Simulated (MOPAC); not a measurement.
# PM6 run of C2HO (ethynyloxy radical)

We compute a structure relaxation of C2HO (ethynyloxy radical). 

Program for the calculation: MOPAC 23.2.5.

11 further runs of the same task are left out: 11 set aside as unsound or not needed.

**Experimental background.**

Active Thermochemical Tables quotes, for the gas at 298.15 K: heat of formation 42.5 kcal/mol.

How close the calculation comes is told below.

### 1 The molecule

The species is C2HO (4 atoms), meant as a doublet with charge 0. SMILES: `C#C[O]`. All atoms were displaced at random from a relaxed shape. The run starts from this shape.

Bond lengths: C1–C2 1.265 Å, C2–O3 1.187 Å, C1–H4 1.084 Å. Angles: C1–C2–O3 168.1°, C2–C1–H4 136.3°.

### 2 A structure relaxation at PM6

The input, run.mop:

```
CHARGE=0 DOUBLET EF UHF CYCLES=300 DISP MULLIK BONDS GNORM=0.05 PM6 AUX(PRECISION=9) THREADS=1
C2HO optimise

C -0.557436 1 0.202753 1 -0.425710 1
C 0.332293 1 -0.377259 1 0.261443 1
O 1.062661 1 -1.128049 1 0.820858 1
H -0.801675 1 1.225453 1 -0.689819 1
```

The run is started by

```bash
$ mopac run.mop
```

run.out:

```text
MOPAC v23.2.5
PM6 CALCULATION RESULTS
[...]
 *  GNORM      - EXIT WHEN GRADIENT NORM DROPS BELOW 0.050
[...]
           Empirical Formula: C2 H O  =     4 atoms
      MOLECULAR POINT GROUP   :   Cs
[...]
 CYCLE:     1 TIME:   0.008 TIME LEFT:  2.00D  GRAD.:   274.877 HEAT:  44.21576
[...]
 CYCLE:    45 TIME:   0.008 TIME LEFT:  2.00D  GRAD.:     0.169 HEAT:  31.64378
[...]
     SCF FIELD WAS ACHIEVED
[...]
     *    WARNING - An energy term is incorrect or missing!
     *    FINAL HEAT OF FORMATION     =     31.64378 KCAL/MOL
     *    SUM OF CONTRIBUTIONS TO HoF =     31.19526 KCAL/MOL
     *                     DIFFERENCE =      0.44853 KCAL/MOL
          TOTAL ENERGY            =       -547.08764 EV
          ELECTRONIC ENERGY       =      -1131.26347 EV
          CORE-CORE REPULSION     =        584.17582 EV
          COSMO AREA              =         75.21 SQUARE ANGSTROMS
          COSMO VOLUME            =         56.95 CUBIC ANGSTROMS
          GRADIENT NORM           =          0.16886          =       0.08443 PER ATOM
          IONIZATION POTENTIAL    =          9.465743 EV
          ALPHA SOMO LUMO (EV)    =        -10.183  0.360
          BETA  SOMO LUMO (EV)    =         -9.466 -1.967
          NO. OF ALPHA ELECTRONS  =          8
[...]
                             CARTESIAN COORDINATES
   1    C       -0.478154028     0.366662819    -0.382457243
   2    C        0.338813807    -0.438813815     0.260429181
   3    O        1.065608127    -1.159535639     0.831656913
   4    H       -1.109615247     0.997564975    -0.878656175
           Empirical Formula: C2 H O  =     4 atoms
      MOLECULAR POINT GROUP   :   C*v
[...]
              NET ATOMIC CHARGES AND DIPOLE CONTRIBUTIONS
  ATOM NO.   TYPE          CHARGE      No. of ELECS.   s-Pop       p-Pop
    1          C          -0.397819        4.3978     1.16552     3.23230
    2          C           0.417182        3.5828     1.08908     2.49374
    3          O          -0.246941        6.2469     1.84854     4.39840
    4          H           0.227577        0.7724     0.77242
 DIPOLE           X         Y         Z       TOTAL
 POINT-CHG.    -0.884     0.886    -0.694     1.431
 HYBRID         0.288    -0.278     0.228     0.461
 SUM           -0.596     0.608    -0.466     0.971
[...]
                    (S**2)  =    0.800177
[...]
 * JOB ENDED NORMALLY *
[...]
```

Wall time 0.1 s (1 thread of Arm Neoverse N1, shared host).

Step by step:

| step | energy from the first frame kept (eV) | largest force (eV/Å) |
| --- | --- | --- |
| 0 | 0.0000 | 8.5810 |
| 2 | -0.3634 | 1.4875 |
| 4 | -0.4075 | 1.4342 |
| 6 | -0.4663 | 0.5316 |
| 8 | -0.5333 | 0.4213 |
| 10 | -0.5438 | 0.1193 |
| 12 | -0.5446 | 0.2551 |
| 14 | -0.5447 | 0.2225 |
| 16 | -0.5449 | 0.3284 |
| 18 | -0.5450 | 0.0638 |
| 20 | -0.5450 | 0.1165 |
| 22 | -0.5449 | 0.1114 |
| 24 | -0.5451 | 0.1193 |
| 26 | -0.5450 | 0.0407 |
| 28 | -0.5450 | 0.0413 |
| 30 | -0.5450 | 0.0447 |
| 32 | -0.5452 | 0.0139 |
| 34 | -0.5452 | 0.0069 |
| 36 | -0.5452 | 0.0064 |
| 38 | -0.5452 | 0.0049 |
| 40 | -0.5452 | 0.0053 |
| 42 | -0.5452 | 0.0056 |
| 44 | -0.5452 | 0.0059 |

After the run. Bond lengths: C1–C2 1.315 Å, C2–O3 1.172 Å, C1–H4 1.021 Å. Angles: C1–C2–O3 179.8°, C2–C1–H4 179.6°.

### 3 Outcome

At PM6:

```
                  quantity          value
   total energy at the end   -20.10510 Eh
             dipole moment         0.97 D
HOMO energy (over α and β)       -9.47 eV
LUMO energy (over α and β)       -1.97 eV
         heat of formation  31.6 kcal/mol
                      ⟨S²⟩          0.800
```

In words: At the final geometry: Bond lengths: C1–C2 1.315 Å, C2–O3 1.172 Å, C1–H4 1.021 Å. Angles: C1–C2–O3 179.8°, C2–C1–H4 179.6°. The optimisation took 44 steps and changed the energy by -0.545 eV. Mulliken charges run from -0.44 on C1 to +0.42 on C2. The measured heat of formation at 298 K is 42.5 kcal/mol (Active Thermochemical Tables); the method is off by -10.9 kcal/mol.
